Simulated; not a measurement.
Screening note. A wave plate or polarising prism needs a large difference between the ordinary and extraordinary index, and a gap wide enough to pass the light.

The yardstick is α-quartz SiO2. Wavelength 1550 nm, with the indices taken from ε∞; only gaps 0.6 eV or more above the photon energy were drawn.

Methods, by column: ε∞ across c, ε∞ along c: r²SCAN, linear response; gap: HSE06, on its own or a semilocal cell. The D4 dispersion term is added in values of the rows BN (P6₃/mmc, hP8), WSe2, MoS2, WS2. Cells of the HSE06 gaps: the r²SCAN+D4 cell for BN (P6₃/mmc, hP8), WSe2, MoS2, WS2; the r²SCAN cell for α-quartz SiO2, SiC (P6₃mc, hP16).

Model phases, started by placing the elements on a structure type or from a typed cell, with no claim that they are known: BN (P6₃/mmc, hP8). Runs started from generated or typed cells of the structure named: MoS2. Not checked to be the ambient phase: SiC (P6₃mc, hP16). Spin–orbit coupling is left out unless named; in separate runs it moves the gap by WSe2 −0.08 eV (r²SCAN), WS2 −0.05 eV (r²SCAN); it moves the gap of MoS2 by under 0.05 eV.

```tsv
crystal	ε∞ across c	ε∞ along c	E_g (eV)	measured gap (eV)
BN (P6₃/mmc, hP8)	4.320	2.460	5.12	–
WSe2 (P6₃/mmc)	14.36	6.141	1.53	1.20
MoS2 (P6₃/mmc)	14.63	5.645	1.47	1.23
α-quartz SiO2, reference	2.374	2.402	7.78	–
SiC (P6₃mc, hP16)	6.537	6.701	2.65	–
WS2 (P6₃/mmc)	13.20	5.309	1.60	1.35
```

Definitions used: n_o = √(ε∞ across c); n_e = √(ε∞ along c); Δn = n_e − n_o; zero-order plate = λ/(4|Δn|).

### Question
Compute n_o, n_e, Δn and plate thickness for MoS2, showing the steps.

### Answer

1. n_o = √14.63 = 3.8249
2. n_e = √5.645 = 2.3759
3. Δn = 2.3759 − 3.8249 = −1.4490
4. plate thickness: 1550 nm/(4 × |−1.4490|) = 0.27 μm

### Question
Put the candidates in order of plate thickness, thinnest first.

### Answer
The same steps for every row:

```tsv
crystal	n_o	n_e	Δn	quarter-wave plate (μm)
BN (P6₃/mmc, hP8)	2.0785	1.5684	−0.5101	0.76
WSe2 (P6₃/mmc)	3.7895	2.4781	−1.3114	0.30
MoS2 (P6₃/mmc)	3.8249	2.3759	−1.4490	0.27
α-quartz SiO2, reference	1.5408	1.5498	0.0090	43
SiC (P6₃mc, hP16)	2.5568	2.5886	0.0318	12
WS2 (P6₃/mmc)	3.6332	2.3041	−1.3291	0.29
```

In order of plate thickness, thinnest first: MoS2 (0.27 ± 0.022) ≈ WS2 (0.29 ± 0.023) ≈ WSe2 (0.30 ± 0.024), BN (P6₃/mmc, hP8) (0.76 ± 0.062), SiC (P6₃mc, hP16) (12 ± 3.6), α-quartz SiO2 (43 ± 26). The ± follows from allowances picked for this note (ε∞ across c 0.5 %, ε∞ along c 0.5 %, 8 % for the model), carried to first order and added in quadrature; ≈ joins neighbours closer than their two ± added in quadrature. 5 of the 5 others clearly beat the reference on this figure.

Positive uniaxial (n_e over n_o): α-quartz SiO2, SiC (P6₃mc, hP16). Negative: BN (P6₃/mmc, hP8), WSe2, MoS2, WS2.

Gap, computed minus measured: WSe2 +0.33 eV, MoS2 +0.24 eV, WS2 +0.25 eV.

ε∞ is the long-wavelength electronic value; dispersion raises indices towards the gap. A plate needs the c axis in its plane, while layered crystals cleave across c. Where several phases of a formula are at hand, those over 0.1 eV/atom above the lowest were not drawn (by r²SCAN where it compared them, else by the largest value; a layered or molecular lowest phase counts only with a dispersion term); other phases could lie lower still. Crystals of Pb, Bi, Tl or Hg, those whose gap spin–orbit coupling moves by over 0.3 eV, and those of Te, I or Sb with no such test at hand were not drawn. Rows were sampled with a lean to familiar crystals, related or not, whatever their agreement with measurement; tables with many equal figures were not kept. Limits of the draw: |Δn| over 0.006; no unfamiliar magnets, and cubic perovskites only if shown or known to be stable. As a rule kept out of such tables: 4f compounds, open-shell compounds run without a Hubbard term, cells found unstable in the tests at hand, cells close to a higher symmetry, and runs set to a pressure or over 12 % in volume from the crystal's fullest run. A dash marks a value that is not given here.

A measured value of the kinds listed is shown where the reference table holds a checked lead value of that kind for the structure, not marked there as doubtful, approximate or recalled, whatever its agreement with ours; values from the Materials Project, the COD, web pages and sources after 2024 are not used, and direct gaps only where our runs find the gap direct. Sources of the measured entries: WSe2 gap (bulk 2H; room temperature), MoS2 gap (bulk 2H; room temperature), WS2 gap (bulk 2H; room temperature), as given in Bastos et al. 2019, arXiv:1903.08112. Differences from them hold thermal and zero-point effects unless the basis says static lattice.
